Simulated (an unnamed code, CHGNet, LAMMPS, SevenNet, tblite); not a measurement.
Zinc-blende GaAs, cohesive energy

Reference value: 3.34 eV/atom (measured, static lattice: zero-point vibration energy added, our sources range from 3.34 to 3.39; as tabulated in Mejia-Rodriguez and Trickey (2018), arXiv:1807.09216).

Q: What do BOP GaAs.bop.table, GFN2-xTB, CHGNet 0.3.0, SevenNet-0, LDA, PBE, PBEsol, r²SCAN, B3LYP (VWN-RPA form), HSE06, PBE0, Hartree–Fock give, and how far is each from the reference?

A: 
```tsv
level (code)	value (eV/atom)	cell (Å³/atom)	error (eV/atom)
BOP GaAs.bop.table (LAMMPS)	3.37	22.71	+0.03
GFN2-xTB (tblite)	3.85	27.62	+0.51
CHGNet 0.3.0	3.11	23.67	-0.23
SevenNet-0	3.22	23.78	-0.12
LDA (unnamed code)	4.04	21.99	+0.70
PBE (unnamed code)	3.15	23.71	-0.19
PBEsol (unnamed code)	3.56	22.65	+0.22
r²SCAN (unnamed code)	3.31	22.75	-0.03
B3LYP (VWN-RPA form) (unnamed code)	2.81	23.95	-0.53
HSE06 (unnamed code)	3.16	22.94	-0.18
PBE0 (unnamed code)	3.16	22.87	-0.18
Hartree–Fock (unnamed code)	1.75	23.82	-1.59
```

Leaving aside GFN2-xTB (doubt noted below), CHGNet 0.3.0 (doubt noted below), SevenNet-0 (doubt noted below): Once the reference is moved by up to 0.05 eV/atom (a margin picked here for doubts on the reference and the settings) and values within 0.03 eV/atom count as equal, the nearest can be r²SCAN (-0.03 eV/atom) or BOP GaAs.bop.table (+0.03 eV/atom). Farthest off among them: Hartree–Fock (-1.59 eV/atom). Within 0.1 eV/atom: BOP GaAs.bop.table, r²SCAN.

Free atoms are spin-polarised, in the lowest state found; at levels without +SOC their spin–orbit coupling is left out.  GFN2-xTB: the free atoms are run in the same model without spin. GFN2-xTB: the method was fitted mainly to molecules. GFN2-xTB: the run uses a supercell at the zone centre in place of a k mesh. CHGNet 0.3.0, SevenNet-0: free atoms can lie outside what these potentials were trained on. Each level is taken at its own relaxed cell. Cutoffs and k meshes differ between the levels. The unnamed code's density-functional and Hartree–Fock values are scalar-relativistic unless marked +SOC, with PAW data made under PBE.

Empirical potentials (BOP GaAs.bop.table) are fitted to chosen data: where that held the value shown, agreement is built in, and what lay outside the fit can be far off. Machine-learned potentials (CHGNet 0.3.0, SevenNet-0) are trained on DFT data: a solid inside that data is no test of them.

Differences are worked out from the printed values.

The unnamed code is a quantum-chemistry and plane-wave program.
